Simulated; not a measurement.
**H2Cl (doublet): correlated methods under varied settings at distance H1–H2 along a hydrogen transfer = 0.835 Å**

What do other methods and options give for H2Cl (doublet) at this geometry, and how long do they take?

Method: the settings change from run to run; program: unnamed code, Gaussian basis.

12 further runs of the same task are left out: 2 for a mislabelled method, 1 that didn't finish, 9 set aside as unsound or not needed.

**1. The system**

The geometry derives from fragments relaxed apart (PBE0/def2-TZVP) and kept rigid, so it is no stationary point. A hydrogen atom is moved between rigid fragments.

3 atoms, charge 0, spin multiplicity 2.

Atoms are counted from 1 here; the program's logs count them from 0.

Bond lengths: H1–H2 0.835 Å, H2–Cl3 1.576 Å. Angles: H1–H2–Cl3 180.0°.

Geometry (Å):

```xyz
3

H     0.0000    0.0000   -1.0820
H     0.0000    0.0000   -0.2470
Cl    0.0000    0.0000    1.3290
```

**2. CISDTQ/STO-3G**

The input, in.yaml:

```yaml
crystal:
  periodic: [false, false, false]
  atoms:
    - {symbol: H, position_ang: [0.000000, 0.000000, -1.082000]}
    - {symbol: H, position_ang: [0.000000, 0.000000, -0.247000]}
    - {symbol: Cl, position_ang: [0.000000, 0.000000, 1.329000]}
basis:
  gaussian: {orbitals: STO-3G}
magnetization: {spin_polarized: false, initial_magnetization: 1}
correlation: {active_space: {ras: {orbitals: [4, 1, 1], electrons: 9, max_holes: 4, max_particles: 4}, fixed_orbitals: true}}
scf: {lower_state_search: off}
```

Launch:

```
dft run in.yaml --threads 1 --pin off --events-out ev --progress --plain --max-ram 2393MiB
```

The log of the run:

```text
Functional definition: HF
  name "HF"
  cite "Fock, Z. Phys. 61, 126 (1930) doi:10.1007/BF01340294"
  parent pbe
  exchange = exact_x
  correlation = 0
these checks for a lower state are left out or cut short: stability, starts, cluster_reference, orbital_swaps, neighbouring_geometries, increment
115 factors; integrals over basis functions are off by at most 3.6e-5 eV
mean field evaluation 1: about -12396.8263 eV, gradient 7.9e0 eV
mean field evaluation 2: about -12396.8420 eV, gradient 7.9e0 eV
mean field evaluation 4: about -12397.8085 eV, gradient 1.4e0 eV
mean field evaluation 8: about -12397.8703 eV, gradient 6.7e-5 eV
mean field -12397.87028749 eV, -455.6133294870 hartree, gradient 7.9e-7 eV, S^2 0.750000; 0 other end points of the search recorded, 0 dependent functions left out
reference -12397.87028749 eV, -455.6133294870 hartree; 10, 9 occupied and 1, 2 virtual orbitals, 115 factors
state -12398.64579596 eV, -455.6418288975 hartree
Total energy: -12398.64579596 eV, -455.6418288975 hartree
Checks for a lower state left out: stability, starts, cluster_reference, orbital_swaps, neighbouring_geometries, increment
```

It took 0.06 s on 1 thread of Arm Neoverse V1, shared host.

From the report: 32 determinants.

**3. CASCI(3,5)/6-31G**

The input, in.yaml:

```yaml
crystal:
  periodic: [false, false, false]
  atoms:
    - {symbol: H, position_ang: [0.000000, 0.000000, -1.082000]}
    - {symbol: H, position_ang: [0.000000, 0.000000, -0.247000]}
    - {symbol: Cl, position_ang: [0.000000, 0.000000, 1.329000]}
basis:
  gaussian: {orbitals: 6-31G}
magnetization: {spin_polarized: false, initial_magnetization: 1}
hamiltonian: {pseudopotentials: {relativity: scalar}}
correlation: {active_space: {window: {electrons: 3, orbitals: 5}, fixed_orbitals: true, states: [{multiplicity: 2, weights: [1, 1, 1]}]}}
accuracy: high
output: {forces: true}
```

Launched as before.

The log of the run:

```text
Functional definition: HF
  name "HF"
  cite "Fock, Z. Phys. 61, 126 (1930) doi:10.1007/BF01340294"
  parent pbe
  exchange = exact_x
  correlation = 0
324 factors; integrals over basis functions are off by at most 4.8e-9 eV
mean field evaluation 1: about -12564.8774 eV, gradient 8.9e0 eV
mean field evaluation 2: about -12564.8891 eV, gradient 8.9e0 eV
mean field evaluation 4: about -12565.5075 eV, gradient 1.1e0 eV
mean field evaluation 8: about -12565.5624 eV, gradient 2.0e-1 eV
mean field evaluation 16: about -12565.5632 eV, gradient 8.3e-9 eV
mean field evaluation 32: about -12564.6043 eV, gradient 6.7e-1 eV
mean field evaluation 64: about -12564.5169 eV, gradient 3.3e-1 eV
mean field -12565.56317929 eV, -461.7759295944 hartree, gradient 8.3e-9 eV, S^2 0.750000; 9 other end points of the search recorded, 0 dependent functions left out
reference -12565.56317929 eV, -461.7759295944 hartree; 10, 9 occupied and 7, 8 virtual orbitals, 324 factors
state -12565.68745422 eV, -461.7804966138 hartree
state -12564.49828871 eV, -461.7367955872 hartree
state -12552.86492203 eV, -461.3092772472 hartree
the calculation of the forces begins
WARN: the results are in doubt because the space or a class takes a part of the degenerate orbitals at -13.1341 eV
Total energy: -12561.01688832 eV, -461.6088564827 hartree
Relativity: scalar
Atom 0 at     0.000000     0.000000    -1.082000 Å, force    -0.000000     0.000000    -2.188579 eV/Å
Atom 1 at     0.000000     0.000000    -0.247000 Å, force     0.000000    -0.000000     0.811125 eV/Å
Atom 2 at     0.000000     0.000000     1.329000 Å, force    -0.000000     0.000000     1.377454 eV/Å
Dipole moment:     0.000000    -0.000000     0.052787 e Å
In doubt: the space or a class takes a part of the degenerate orbitals at -13.1341 eV
```

It took 0.33 s on 1 thread of Arm Neoverse V1, shared host.

From the report: 24 determinants; active occupations (of the averaged states) 1.65, 1.01, 0.33, 0.01, 0.00. The program marks this result as in doubt; its last lines say why.

**4. CASSCF(9,5)/def2-SVP**

The input, in.yaml:

```yaml
crystal:
  periodic: [false, false, false]
  atoms:
    - {symbol: H, position_ang: [0.000000, 0.000000, -1.082000]}
    - {symbol: H, position_ang: [0.000000, 0.000000, -0.247000]}
    - {symbol: Cl, position_ang: [0.000000, 0.000000, 1.329000]}
basis:
  gaussian: {orbitals: def2-SVP}
magnetization: {spin_polarized: false, initial_magnetization: 1}
hamiltonian: {pseudopotentials: {relativity: scalar}}
correlation: {active_space: {window: {electrons: 9, orbitals: 5}}}
```

The command is unchanged.

The log of the run:

```text
Functional definition: HF
  name "HF"
  cite "Fock, Z. Phys. 61, 126 (1930) doi:10.1007/BF01340294"
  parent pbe
  exchange = exact_x
  correlation = 0
262 factors; integrals over basis functions are off by at most 1.6e-3 eV
mean field evaluation 1: about -12561.7752 eV, gradient 8.4e0 eV
mean field evaluation 2: about -12561.7765 eV, gradient 8.4e0 eV
mean field evaluation 4: about -12562.2888 eV, gradient 1.0e0 eV
mean field evaluation 8: about -12562.3266 eV, gradient 6.7e-2 eV
mean field evaluation 16: about -12561.3000 eV, gradient 1.4e-2 eV
mean field evaluation 32: about -12561.2997 eV, gradient 2.9e-1 eV
mean field -12562.32665753 eV, -461.6569896133 hartree, gradient 2.0e-6 eV, S^2 0.750000; 7 other end points of the search recorded, 0 dependent functions left out
reference -12562.32665753 eV, -461.6569896133 hartree; 10, 9 occupied and 18, 19 virtual orbitals, 262 factors
state -12562.32665753 eV, -461.6569896133 hartree
Total energy: -12562.32665753 eV, -461.6569896133 hartree
Relativity: scalar
```

Run time: 0.27 s. Hardware: 1 thread of Arm Neoverse V1, shared host.

From the report: 5 determinants; active occupations 2.00, 2.00, 2.00, 2.00, 1.00. With so small a space the active step adds no correlation: the energy is the mean field's.

**5. CISD/cc-pVDZ**

The input, in.yaml:

```yaml
crystal:
  periodic: [false, false, false]
  atoms:
    - {symbol: H, position_ang: [0.000000, 0.000000, -1.082000]}
    - {symbol: H, position_ang: [0.000000, 0.000000, -0.247000]}
    - {symbol: Cl, position_ang: [0.000000, 0.000000, 1.329000]}
basis:
  gaussian: {orbitals: cc-pVDZ}
magnetization: {spin_polarized: false, initial_magnetization: 1}
correlation: {active_space: {ras: {orbitals: [4, 1, 18], electrons: 9, max_holes: 2, max_particles: 2}, fixed_orbitals: true}}
```

Launched as before.

The log of the run:

```text
Functional definition: HF
  name "HF"
  cite "Fock, Z. Phys. 61, 126 (1930) doi:10.1007/BF01340294"
  parent pbe
  exchange = exact_x
  correlation = 0
280 factors; integrals over basis functions are off by at most 1.3e-3 eV
mean field evaluation 1: about -12531.9312 eV, gradient 8.6e0 eV
mean field evaluation 2: about -12531.9315 eV, gradient 8.6e0 eV
mean field evaluation 4: about -12532.4489 eV, gradient 9.7e-1 eV
mean field evaluation 8: about -12532.4850 eV, gradient 9.4e-2 eV
mean field evaluation 16: about -12531.4185 eV, gradient 3.9e-3 eV
mean field evaluation 32: about -12531.4185 eV, gradient 3.9e-3 eV
mean field -12532.48525347 eV, -460.5603382414 hartree, gradient 6.6e-7 eV, S^2 0.750000; 7 other end points of the search recorded, 0 dependent functions left out
reference -12532.48525347 eV, -460.5603382414 hartree; 10, 9 occupied and 18, 19 virtual orbitals, 280 factors
state -12537.21951769 eV, -460.7343192425 hartree
Total energy: -12537.21951769 eV, -460.7343192425 hartree
```

Run time: 0.78 s. Hardware: 1 thread of Arm Neoverse V1, shared host.

From the report: 3,800 determinants.

**6. All runs side by side**

 † marks a result that the program doubts.

```tsv
level	correlated	functions	energy (eV)	time
CISDTQ/STO-3G	valence	11	-12398.6458	0.06 s
CASCI(3,5)/6-31G (mean of several states, relativity set) †		17	-12561.0169	0.33 s
CASSCF(9,5)/def2-SVP (relativity set)		28	-12562.3267	0.27 s
CISD/cc-pVDZ	outside noble gas	28	-12537.2195	0.78 s
```

**7. What came out**

| quantity | value |
| --- | --- |
| runs | 4 |
| quickest | CISDTQ/STO-3G, 0.06 s |
| slowest | CISD/cc-pVDZ, 0.78 s |

Total energies in different bases, with other cores or another treatment of relativity can't be set against each other. CISD/cc-pVDZ took 13 times as long as CISDTQ/STO-3G; the jobs differ in more than the method.
